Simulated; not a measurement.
With r²SCAN (plane waves, PAW), Mg in the hcp (Mg type) structure (P6_3/mmc) relaxes to a = 3.194 Å, c = 5.105 Å. Mg has 12 nearest neighbours from 3.15 Å (anticuboctahedral).

Electronic character: metallic (no gap).

An equation-of-state fit gives a bulk modulus of 396 kbar. The relaxed-ion elastic constants in GPa are C11 = 69.0, C12 = 27.6, C13 = 21.1, C33 = 81.0, C44 = 22.8. The elastic constants imply a Debye temperature near 420 K. The highest mode at Γ lies at 33.3 meV.

Measured, for comparison: V (Å³/atom) 22.65 [static lattice; 0 K; as given in K. Lejaeghere, V. Van Speybroeck, G. Van Oost et al., Critical reviews in solid state and materials sciences (2013), arXiv:1204.2733] against 22.55; B₀ (GPa) 38.6 [static lattice; 0 K; as given in K. Lejaeghere, V. Van Speybroeck, G. Van Oost et al., Critical reviews in solid state and materials sciences (2013), arXiv:1204.2733] against 39.6; C11 (GPa) 63.5 [0 K or low temperature; 0 K; as given in arXiv:2305.03577] against 69.0. The calculation is for a static lattice.

Symmetry was held in the r²SCAN relaxation; of distortions, only those at the zone centre were tested. As this level gives no gap, shear constants depend on the k-mesh and smearing (Fermi–Dirac, 0.1 eV here). Axis ratios of metals converge slowly with the k-mesh, so a and c are less sure than the volume. On the denser mesh and wider smearing of the elastic run this cell carries a stress of 0.6 GPa.

Potentials: the later of the program's two PAW sets.
